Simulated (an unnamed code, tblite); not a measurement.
# The cluster V2O2: spin states and exact exchange

Is the singlet the ground state of the cluster V2O2? Other spin states are computed and compared level by level.

Method: as each input shows; program: unnamed code, Gaussian basis.

Plan: triplet, relaxed (GFN1-xTB, GFN2-xTB, PBE0-D4/def2-TZVP, PBE-D4/def2-TZVP, r2SCAN-D4/def2-TZVP, BLYP-D4/def2-TZVP, ωB97M-V/def2-TZVP, B97M-V/def2-TZVP, ωB97X-V/def2-TZVP, revPBE-D4/def2-TZVP, PBE+5HF/def2-TZVP, PBE+10HF/def2-TZVP, PBE+15HF/def2-TZVP, PBE+35HF/def2-TZVP, PBE+50HF/def2-TZVP, HF/STO-3G, MP2/def2-TZVP, RPA/def2-TZVP); quintet, relaxed (GFN1-xTB, GFN2-xTB, PBE0-D4/def2-TZVP, PBE-D4/def2-TZVP, r2SCAN-D4/def2-TZVP, BLYP-D4/def2-TZVP, ωB97M-V/def2-TZVP, B97M-V/def2-TZVP, ωB97X-V/def2-TZVP, revPBE-D4/def2-TZVP, PBE+5HF/def2-TZVP, PBE+10HF/def2-TZVP, PBE+15HF/def2-TZVP, PBE+35HF/def2-TZVP, PBE+50HF/def2-TZVP, HF/STO-3G, MP2/def2-TZVP, RPA/def2-TZVP); broken-symmetry singlet, at the geometry of the singlet (PBE0-D4/def2-TZVP, PBE-D4/def2-TZVP, r2SCAN-D4/def2-TZVP); the singlet's energies come from earlier runs.

**1. The geometry**

The singlet was relaxed beforehand with r2SCAN-D4/def2-SVP. At that level it is the lowest of the isomers that a small search found.

4 atoms, charge 0, spin multiplicity 1.

Atoms are counted from 1 here; the program's logs count them from 0.

Bond lengths: V1–O3 1.811 Å, V1–O4 1.810 Å, V2–O3 1.810 Å, V2–O4 1.811 Å. Angles: O3–V1–O4 118.6°, O3–V2–O4 118.6°, V1–O3–V2 61.4°, V1–O4–V2 61.4°.

No spin-orbit coupling is included.

**2. Relaxing the triplet**

in.yaml

```yaml
crystal:
  periodic: [false, false, false]
  atoms:
    - {symbol: V, position_ang: [-0.906591, 0.100414, 0.145917]}
    - {symbol: V, position_ang: [0.906735, -0.100499, -0.145571]}
    - {symbol: O, position_ang: [0.249509, 1.430101, 0.562911]}
    - {symbol: O, position_ang: [-0.249663, -1.430016, -0.563246]}
basis:
  gaussian: {orbitals: def2-SVP}
magnetization: {spin_polarized: true, initial_magnetization: 2}
hamiltonian: {xc: r2scan, dispersion: d4}
scf: {omitted_lower_state_checks: [starts]}
output: {orbitals: {seedname: orbitals}}
relax: {f_tol: 0.02, max_steps: 100}
```

Run with:

```console
> dft run in.yaml --threads 4 --pin off --events-out ev --progress --plain --max-ram 3916MiB
```

Log, shortened:

```text
Functional definition: r2SCAN
  name "r2SCAN"
  cite "Furness, Kaplan, Ning, Perdew & Sun, J. Phys. Chem. Lett. 11, 8208 (2020) doi:10.1021/acs.jpclett.0c02405"
  cite "Furness, Kaplan, Ning, Perdew & Sun, J. Phys. Chem. Lett. 11, 9248 (2020) doi:10.1021/acs.jpclett.0c03077"
  parent r2scan
[...]
1050 factors; their error is unknown
[...]
mean field -55456.32034553 eV, -2037.9821830543 hartree, gradient 1.4e-7 eV, S^2 2.012245; 0 other end points of the search recorded, 0 dependent functions left out
[...]
reference -55456.32038838 eV, -2037.9821846289 hartree; 32, 30 occupied and 58, 60 virtual orbitals, 1050 factors
[...]
mean field -55456.77926527 eV, -2037.9990480436 hartree, gradient 1.1e-5 eV, S^2 2.657379; 0 other end points of the search recorded, 0 dependent functions left out
[...]
reference -55456.77930756 eV, -2037.9990495976 hartree; 32, 30 occupied and 58, 60 virtual orbitals, 1050 factors
Total energy: -55456.80095084 eV, -2037.9998449735 hartree
Atom 0 at    -0.996838     0.047318     0.321454 Å, force    -0.003314     0.004097     0.003882 eV/Å
Atom 1 at     1.036391    -0.177285    -0.009509 Å, force     0.005706     0.003678     0.002801 eV/Å
Atom 2 at     0.212410     1.395369     0.368049 Å, force    -0.000114    -0.000292    -0.000705 eV/Å
Atom 3 at    -0.251973    -1.265401    -0.679982 Å, force    -0.002277    -0.007483    -0.005977 eV/Å
Dipole moment:     0.120013    -0.057607     0.092032 e Å
Checks for a lower state left out: starts
```

Run time: 3.7 min. Hardware: 4 threads of Arm Neoverse V2, shared host.

The steps of the relaxation: (the energy doesn't fall at every step)

```csv
step,energy from step 1 (eV),largest force component (eV/Å)
1,0.0000,3.2265
2,-0.1539,1.5098
3,-0.2469,1.0196
4,-0.2211,1.9056
5,-0.3751,0.7780
6,-0.3864,0.5942
7,-0.4115,0.1844
8,-0.4429,0.4015
9,-0.4553,0.1874
10,-0.4438,0.2342
11,-0.4589,0.0389
12,-0.4591,0.0204
13,-0.4592,0.0079
14,-0.4592,0.0075
```

The force was under the threshold of 0.02 eV/Å already at step 13, but the program went on to step 14.

Distances of close pairs at the start and the end, largest changes first:

| bond | before (Å) | after (Å) | change (Å) |
| --- | --- | --- | --- |
| V1–V2 | 1.848 | 2.072 | +0.225 |
| V2–O3 | 1.810 | 1.815 | +0.005 |
| V2–O4 | 1.811 | 1.815 | +0.004 |
| V1–O4 | 1.810 | 1.811 | +0.001 |
| V1–O3 | 1.811 | 1.812 | +0.001 |

**3. Triplet, first pass, PBE0-D4/def2-SVP**

start.molden holds the orbitals of an earlier run on this state, given as this run's starting guess.

in.yaml

```yaml
crystal:
  periodic: [false, false, false]
  atoms:
    - {symbol: V, position_ang: [-0.996838, 0.047318, 0.321454]}
    - {symbol: V, position_ang: [1.036391, -0.177285, -0.009509]}
    - {symbol: O, position_ang: [0.212410, 1.395369, 0.368049]}
    - {symbol: O, position_ang: [-0.251973, -1.265401, -0.679982]}
basis:
  gaussian: {orbitals: def2-SVP, initial_orbitals: start.molden}
magnetization: {spin_polarized: true, initial_magnetization: 2}
hamiltonian: {xc: pbe0, dispersion: d4}
output: {orbitals: {seedname: orbitals}}
```

The command is unchanged.

Log, shortened:

```text
Functional definition: PBE0
  name "PBE0"
  cite "Adamo & Barone, J. Chem. Phys. 110, 6158 (1999) doi:10.1063/1.478522"
  cite "Perdew, Burke & Ernzerhof, Phys. Rev. Lett. 77, 3865 (1996) doi:10.1103/PhysRevLett.77.3865"
  parent pbe
[...]
952 factors; integrals over basis functions are off by at most 8.8e-4 eV
[...]
mean field -55443.41887143 eV, -2037.5080626261 hartree, gradient 3.9e-6 eV, S^2 3.049098; 15 other end points of the search recorded, 0 dependent functions left out
reference -55443.41891822 eV, -2037.5080643454 hartree; 32, 30 occupied and 58, 60 virtual orbitals, 952 factors
Total energy: -55443.51197072 eV, -2037.5114839617 hartree
```

Run time: 33 s. Hardware: 4 threads of Arm Neoverse V2, shared host.

From the report: HOMO -4.62 eV, LUMO -1.36 eV (over both spins); ⟨S²⟩ 3.049 (pure: 2.00); the next solution that the search met lies 0.413 eV higher. Doubts: spin contamination.

**4. Triplet, GFN1-xTB**

Tight binding, by tblite at 300 K electronic temperature and without a spin-polarisation term:

```python
tblite.interface.Calculator('GFN1-xTB', numbers, positions, charge=0, uhf=2).singlepoint()
```

Energy -330.4669 eV.

**5. Triplet, GFN2-xTB**

Tight binding, by tblite at 300 K electronic temperature and without a spin-polarisation term:

```python
tblite.interface.Calculator('GFN2-xTB', numbers, positions, charge=0, uhf=2).singlepoint()
```

Energy -322.7523 eV.

**6. Triplet, PBE0-D4/def2-TZVP**

Changes to in.yaml since step 3:

```diff
@@ -8,5 +8,6 @@
 basis:
-  gaussian: {orbitals: def2-SVP, initial_orbitals: start.molden}
+  gaussian: {orbitals: def2-TZVP, initial_orbitals: start.molden}
 magnetization: {spin_polarized: true, initial_magnetization: 2}
 hamiltonian: {xc: pbe0, dispersion: d4}
+scf: {omitted_lower_state_checks: [starts]}
 output: {orbitals: {seedname: orbitals}}
```

Same command.

Log, shortened:

```text
Functional definition: PBE0
  name "PBE0"
  cite "Adamo & Barone, J. Chem. Phys. 110, 6158 (1999) doi:10.1063/1.478522"
  cite "Perdew, Burke & Ernzerhof, Phys. Rev. Lett. 77, 3865 (1996) doi:10.1103/PhysRevLett.77.3865"
  parent pbe
[...]
1316 factors; their error is unknown
[...]
mean field -55455.38704847 eV, -2037.9478850199 hartree, gradient 1.4e-5 eV, S^2 3.020769; 0 other end points of the search recorded, 0 dependent functions left out
reference -55455.38708828 eV, -2037.9478864828 hartree; 32, 30 occupied and 120, 122 virtual orbitals, 1316 factors
Total energy: -55455.48014078 eV, -2037.9513060991 hartree
Checks for a lower state left out: starts
```

Wall time 11 s (4 threads of Arm Neoverse V2, shared host); peak memory 0.79 GiB.

Report: HOMO -4.93 eV, LUMO -1.60 eV (over both spins); ⟨S²⟩ 3.021 (pure: 2.00). Doubts: spin contamination.

**7. Triplet, PBE-D4/def2-TZVP**

Changes to in.yaml since step 6:

```diff
@@ -10,3 +10,3 @@
 magnetization: {spin_polarized: true, initial_magnetization: 2}
-hamiltonian: {xc: pbe0, dispersion: d4}
+hamiltonian: {xc: pbe, dispersion: d4}
 scf: {omitted_lower_state_checks: [starts]}
```

The command is unchanged.

Log, shortened:

```text
Functional definition: PBE
  name "PBE"
  cite "Perdew, Burke & Ernzerhof, Phys. Rev. Lett. 77, 3865 (1996) doi:10.1103/PhysRevLett.77.3865"
  parent pbe
[...]
1170 factors; their error is unknown
[...]
mean field -55456.46303561 eV, -2037.9874268181 hartree, gradient 3.0e-6 eV, S^2 2.005293; 0 other end points of the search recorded, 0 dependent functions left out
reference -55456.46308563 eV, -2037.9874286563 hartree; 32, 30 occupied and 120, 122 virtual orbitals, 1170 factors
Total energy: -55456.57471255 eV, -2037.9915308696 hartree
Checks for a lower state left out: starts
```

Run time: 8 s. Hardware: 4 threads of Arm Neoverse V2, shared host.

From the report: HOMO -3.65 eV, LUMO -3.19 eV (over both spins); ⟨S²⟩ 2.005 (pure: 2.00).

**8. Triplet, r2SCAN-D4/def2-TZVP**

Changes to in.yaml since step 7:

```diff
@@ -10,3 +10,3 @@
 magnetization: {spin_polarized: true, initial_magnetization: 2}
-hamiltonian: {xc: pbe, dispersion: d4}
+hamiltonian: {xc: r2scan, dispersion: d4}
 scf: {omitted_lower_state_checks: [starts]}
```

Launched as before.

Log, shortened:

```text
Functional definition: r2SCAN
  name "r2SCAN"
  cite "Furness, Kaplan, Ning, Perdew & Sun, J. Phys. Chem. Lett. 11, 8208 (2020) doi:10.1021/acs.jpclett.0c02405"
  cite "Furness, Kaplan, Ning, Perdew & Sun, J. Phys. Chem. Lett. 11, 9248 (2020) doi:10.1021/acs.jpclett.0c03077"
  parent r2scan
[...]
1170 factors; their error is unknown
[...]
mean field -55468.67569405 eV, -2038.4362337377 hartree, gradient 2.5e-6 eV, S^2 2.622812; 0 other end points of the search recorded, 0 dependent functions left out
reference -55468.67572241 eV, -2038.4362347798 hartree; 32, 30 occupied and 120, 122 virtual orbitals, 1170 factors
Total energy: -55468.69736569 eV, -2038.4370301556 hartree
Checks for a lower state left out: starts
```

Wall time 18 s (4 threads of Arm Neoverse V2, shared host).

HOMO -3.85 eV, LUMO -2.88 eV (over both spins); ⟨S²⟩ 2.623 (pure: 2.00). Doubts: spin contamination.

**9. Triplet, BLYP-D4/def2-TZVP**

Changes to in.yaml since step 8:

```diff
@@ -10,3 +10,3 @@
 magnetization: {spin_polarized: true, initial_magnetization: 2}
-hamiltonian: {xc: r2scan, dispersion: d4}
+hamiltonian: {xc: {name: BLYP}, dispersion: d4}
 scf: {omitted_lower_state_checks: [starts]}
```

Launched as before.

Log, shortened:

```text
Functional definition: BLYP
  name "BLYP"
  cite "Becke, Phys. Rev. A 38, 3098 (1988) doi:10.1103/PhysRevA.38.3098"
  cite "Lee, Yang & Parr, Phys. Rev. B 37, 785 (1988) doi:10.1103/PhysRevB.37.785"
[...]
1170 factors; their error is unknown
[...]
mean field -55474.47932410 eV, -2038.6495132082 hartree, gradient 3.8e-6 eV, S^2 2.004894; 0 other end points of the search recorded, 0 dependent functions left out
reference -55474.47961724 eV, -2038.6495239809 hartree; 32, 30 occupied and 120, 122 virtual orbitals, 1170 factors
Total energy: -55474.72222878 eV, -2038.6584397903 hartree
Checks for a lower state left out: starts
```

Run time: 7.5 s. Hardware: 4 threads of Arm Neoverse V2, shared host.

Report: HOMO -3.57 eV, LUMO -3.06 eV (over both spins); ⟨S²⟩ 2.005 (pure: 2.00).

**10. Triplet, ωB97M-V/def2-TZVP**

Changes to in.yaml since step 9:

```diff
@@ -10,3 +10,3 @@
 magnetization: {spin_polarized: true, initial_magnetization: 2}
-hamiltonian: {xc: {name: BLYP}, dispersion: d4}
+hamiltonian: {xc: {name: wB97M-V}}
 scf: {omitted_lower_state_checks: [starts]}
```

Launched as before.

Log, shortened:

```text
Functional definition: wB97M-V
  name "wB97M-V"
  cite "Mardirossian & Head-Gordon, J. Chem. Phys. 144, 214110 (2016) doi:10.1063/1.4952647"
  cite "Becke, J. Chem. Phys. 107, 8554 (1997) doi:10.1063/1.475007"
  cite "Vydrov & Van Voorhis, J. Chem. Phys. 133, 244103 (2010) doi:10.1063/1.3521275"
  # Of w^i u^j: cxij and so on, Table III.
[...]
  gx(w, u) = 1 - cx + cx01*u + cx10*w
[...]
1208 factors; their error is unknown
204 factors; integrals over basis functions are off by at most 2.6e-5 eV
[...]
mean field -55466.24168097 eV, -2038.3467854066 hartree, gradient 1.8e-5 eV, S^2 3.073094; 0 other end points of the search recorded, 0 dependent functions left out
reference -55466.24173679 eV, -2038.3467874582 hartree; 32, 30 occupied and 120, 122 virtual orbitals, 1208 factors
Total energy: -55466.24173679 eV, -2038.3467874582 hartree
Checks for a lower state left out: starts
```

Run time: 51 s. Hardware: 4 threads of Arm Neoverse V2, shared host; peak memory 1.1 GiB.

From the report: HOMO -7.18 eV, LUMO -0.62 eV (over both spins); ⟨S²⟩ 3.073 (pure: 2.00). Doubts: spin contamination.

**11. Triplet, B97M-V/def2-TZVP**

Changes to in.yaml since step 10:

```diff
@@ -10,3 +10,3 @@
 magnetization: {spin_polarized: true, initial_magnetization: 2}
-hamiltonian: {xc: {name: wB97M-V}}
+hamiltonian: {xc: {name: B97M-V}}
 scf: {omitted_lower_state_checks: [starts]}
```

Launched as before.

Log, shortened:

```text
Functional definition: B97M-V
  name "B97M-V"
  cite "Mardirossian & Head-Gordon, J. Chem. Phys. 142, 074111 (2015) doi:10.1063/1.4907719"
  cite "Becke, J. Chem. Phys. 107, 8554 (1997) doi:10.1063/1.475007"
  cite "Vydrov & Van Voorhis, J. Chem. Phys. 133, 244103 (2010) doi:10.1063/1.3521275"
  # Of w^i u^j: cxij and so on, Table III.
[...]
  gx(w, u) = cx00 + cx01*u + cx02*u^2 + (cx10 + cx11*u)*w
[...]
      + integral(e_c_pw_mod_opposite_spin*gos(b97_w_opposite, b97_u_opposite)) + vv10(b, c)
[...]
1170 factors; their error is unknown
[...]
mean field -55457.60174316 eV, -2038.0292735487 hartree, gradient 4.4e-6 eV, S^2 2.553020; 0 other end points of the search recorded, 0 dependent functions left out
reference -55457.60181658 eV, -2038.0292762465 hartree; 32, 30 occupied and 120, 122 virtual orbitals, 1170 factors
Total energy: -55457.60181658 eV, -2038.0292762465 hartree
Checks for a lower state left out: starts
```

Wall time 34 s (4 threads of Arm Neoverse V2, shared host).

HOMO -3.75 eV, LUMO -2.72 eV (over both spins); ⟨S²⟩ 2.553 (pure: 2.00). Doubts: spin contamination.

**12. Triplet, ωB97X-V/def2-TZVP**

Changes to in.yaml since step 11:

```diff
@@ -10,3 +10,3 @@
 magnetization: {spin_polarized: true, initial_magnetization: 2}
-hamiltonian: {xc: {name: B97M-V}}
+hamiltonian: {xc: {name: wB97X-V}}
 scf: {omitted_lower_state_checks: [starts]}
```

The command is unchanged.

Log, shortened:

```text
Functional definition: wB97X-V
  name "wB97X-V"
  cite "Mardirossian & Head-Gordon, Phys. Chem. Chem. Phys. 16, 9904 (2014) doi:10.1039/C3CP54374A"
  cite "Becke, J. Chem. Phys. 107, 8554 (1997) doi:10.1063/1.475007"
  cite "Vydrov & Van Voorhis, J. Chem. Phys. 133, 244103 (2010) doi:10.1063/1.3521275"
[...]
      + integral(e_c_pw_opposite_spin*poly(b97_u_opposite, cos0, cos1)) + vv10(b, c)
[...]
1226 factors; their error is unknown
204 factors; integrals over basis functions are off by at most 2.6e-5 eV
[...]
mean field -55461.91536146 eV, -2038.1877960974 hartree, gradient 5.2e-6 eV, S^2 3.123248; 0 other end points of the search recorded, 0 dependent functions left out
reference -55461.91536144 eV, -2038.1877960963 hartree; 32, 30 occupied and 120, 122 virtual orbitals, 1226 factors
Total energy: -55461.91536144 eV, -2038.1877960963 hartree
Checks for a lower state left out: starts
```

Run time: 42 s. Hardware: 4 threads of Arm Neoverse V2, shared host; peak memory 0.99 GiB.

From the report: HOMO -7.17 eV, LUMO 0.13 eV (over both spins); ⟨S²⟩ 3.123 (pure: 2.00). Doubts: spin contamination.

**13. Triplet, revPBE-D4/def2-TZVP**

Changes to in.yaml since step 12:

```diff
@@ -10,3 +10,3 @@
 magnetization: {spin_polarized: true, initial_magnetization: 2}
-hamiltonian: {xc: {name: wB97X-V}}
+hamiltonian: {xc: {name: revPBE}, dispersion: d4}
 scf: {omitted_lower_state_checks: [starts]}
```

Launched as before.

Log, shortened:

```text
Functional definition: revPBE
  name "revPBE"
  cite "Zhang & Yang, Phys. Rev. Lett. 80, 890 (1998) doi:10.1103/PhysRevLett.80.890"
  cite "Perdew, Burke & Ernzerhof, Phys. Rev. Lett. 77, 3865 (1996) doi:10.1103/PhysRevLett.77.3865"
[...]
1170 factors; their error is unknown
[...]
mean field -55465.96831009 eV, -2038.3367392120 hartree, gradient 7.6e-6 eV, S^2 2.102137; 0 other end points of the search recorded, 0 dependent functions left out
reference -55465.96837218 eV, -2038.3367414938 hartree; 32, 30 occupied and 120, 122 virtual orbitals, 1170 factors
Total energy: -55466.25181958 eV, -2038.3471579937 hartree
Checks for a lower state left out: starts
```

It took 7 s on 4 threads of Arm Neoverse V2, shared host.

HOMO -3.57 eV, LUMO -3.08 eV (over both spins); ⟨S²⟩ 2.102 (pure: 2.00).

**14. Triplet, PBE+5HF/def2-TZVP**

Changes to in.yaml since step 13:

```diff
@@ -10,3 +10,3 @@
 magnetization: {spin_polarized: true, initial_magnetization: 2}
-hamiltonian: {xc: {name: revPBE}, dispersion: d4}
+hamiltonian: {xc: {text: "exchange = 0.95*pbe_x + 0.05*exact_x\ncorrelation = pbe_c"}}
 scf: {omitted_lower_state_checks: [starts]}
```

Same command.

Log, shortened:

```text
Functional definition: unnamed
[...]
1170 factors; their error is unknown
[...]
mean field -55456.11349497 eV, -2037.9745814362 hartree, gradient 4.6e-6 eV, S^2 2.306369; 0 other end points of the search recorded, 0 dependent functions left out
reference -55456.11354340 eV, -2037.9745832160 hartree; 32, 30 occupied and 120, 122 virtual orbitals, 1170 factors
Total energy: -55456.11354340 eV, -2037.9745832160 hartree
Checks for a lower state left out: starts
```

It took 4.8 s on 4 threads of Arm Neoverse V2, shared host.

From the report: HOMO -3.86 eV, LUMO -2.83 eV (over both spins); ⟨S²⟩ 2.306 (pure: 2.00). Doubts: spin contamination.

**15. Triplet, PBE+10HF/def2-TZVP**

Changes to in.yaml since step 14:

```diff
@@ -10,3 +10,3 @@
 magnetization: {spin_polarized: true, initial_magnetization: 2}
-hamiltonian: {xc: {text: "exchange = 0.95*pbe_x + 0.05*exact_x\ncorrelation = pbe_c"}}
+hamiltonian: {xc: {text: "exchange = 0.90*pbe_x + 0.10*exact_x\ncorrelation = pbe_c"}}
 scf: {omitted_lower_state_checks: [starts]}
```

The command is unchanged.

Log, shortened:

```text
Functional definition: unnamed
[...]
1188 factors; their error is unknown
[...]
mean field -55455.84119980 eV, -2037.9645747735 hartree, gradient 1.1e-5 eV, S^2 2.522544; 0 other end points of the search recorded, 0 dependent functions left out
reference -55455.84124637 eV, -2037.9645764849 hartree; 32, 30 occupied and 120, 122 virtual orbitals, 1188 factors
Total energy: -55455.84124637 eV, -2037.9645764849 hartree
Checks for a lower state left out: starts
```

It took 6.5 s on 4 threads of Arm Neoverse V2, shared host.

From the report: HOMO -4.11 eV, LUMO -2.46 eV (over both spins); ⟨S²⟩ 2.523 (pure: 2.00). Doubts: spin contamination.

**16. Triplet, PBE+15HF/def2-TZVP**

Changes to in.yaml since step 15:

```diff
@@ -10,3 +10,3 @@
 magnetization: {spin_polarized: true, initial_magnetization: 2}
-hamiltonian: {xc: {text: "exchange = 0.90*pbe_x + 0.10*exact_x\ncorrelation = pbe_c"}}
+hamiltonian: {xc: {text: "exchange = 0.85*pbe_x + 0.15*exact_x\ncorrelation = pbe_c"}}
 scf: {omitted_lower_state_checks: [starts]}
```

Launched as before.

Log, shortened:

```text
Functional definition: unnamed
[...]
1208 factors; their error is unknown
[...]
mean field -55455.63311473 eV, -2037.9569277881 hartree, gradient 1.5e-5 eV, S^2 2.705663; 0 other end points of the search recorded, 0 dependent functions left out
reference -55455.63315921 eV, -2037.9569294228 hartree; 32, 30 occupied and 120, 122 virtual orbitals, 1208 factors
Total energy: -55455.63315921 eV, -2037.9569294228 hartree
Checks for a lower state left out: starts
```

It took 9.5 s on 4 threads of Arm Neoverse V2, shared host; peak memory 0.77 GiB.

HOMO -4.37 eV, LUMO -2.08 eV (over both spins); ⟨S²⟩ 2.706 (pure: 2.00). Doubts: spin contamination.

**17. Triplet, PBE+35HF/def2-TZVP**

Changes to in.yaml since step 16:

```diff
@@ -10,3 +10,3 @@
 magnetization: {spin_polarized: true, initial_magnetization: 2}
-hamiltonian: {xc: {text: "exchange = 0.85*pbe_x + 0.15*exact_x\ncorrelation = pbe_c"}}
+hamiltonian: {xc: {text: "exchange = 0.65*pbe_x + 0.35*exact_x\ncorrelation = pbe_c"}}
 scf: {omitted_lower_state_checks: [starts]}
```

Same command.

Log, shortened:

```text
Functional definition: unnamed
[...]
1388 factors; their error is unknown
[...]
mean field -55455.33803930 eV, -2037.9460839661 hartree, gradient 8.3e-6 eV, S^2 3.252088; 0 other end points of the search recorded, 0 dependent functions left out
reference -55455.33807399 eV, -2037.9460852410 hartree; 32, 30 occupied and 120, 122 virtual orbitals, 1388 factors
Total energy: -55455.33807399 eV, -2037.9460852410 hartree
Checks for a lower state left out: starts
```

It took 11 s on 4 threads of Arm Neoverse V2, shared host; peak memory 0.8 GiB.

From the report: HOMO -5.53 eV, LUMO -1.23 eV (over both spins); ⟨S²⟩ 3.252 (pure: 2.00). Doubts: spin contamination.

**18. Triplet, PBE+50HF/def2-TZVP**

Changes to in.yaml since step 17:

```diff
@@ -10,3 +10,3 @@
 magnetization: {spin_polarized: true, initial_magnetization: 2}
-hamiltonian: {xc: {text: "exchange = 0.65*pbe_x + 0.35*exact_x\ncorrelation = pbe_c"}}
+hamiltonian: {xc: {text: "exchange = 0.50*pbe_x + 0.50*exact_x\ncorrelation = pbe_c"}}
 scf: {omitted_lower_state_checks: [starts]}
```

Launched as before.

Log, shortened:

```text
Functional definition: unnamed
[...]
1426 factors; their error is unknown
[...]
mean field -55455.56263218 eV, -2037.9543376022 hartree, gradient 9.9e-6 eV, S^2 3.476314; 0 other end points of the search recorded, 0 dependent functions left out
reference -55455.56265871 eV, -2037.9543385772 hartree; 32, 30 occupied and 120, 122 virtual orbitals, 1426 factors
Total energy: -55455.56265871 eV, -2037.9543385772 hartree
Checks for a lower state left out: starts
```

Wall time 13 s (4 threads of Arm Neoverse V2, shared host); peak memory 0.82 GiB.

HOMO -6.48 eV, LUMO -0.76 eV (over both spins); ⟨S²⟩ 3.476 (pure: 2.00). Doubts: spin contamination.

[end of part 1 of 3]
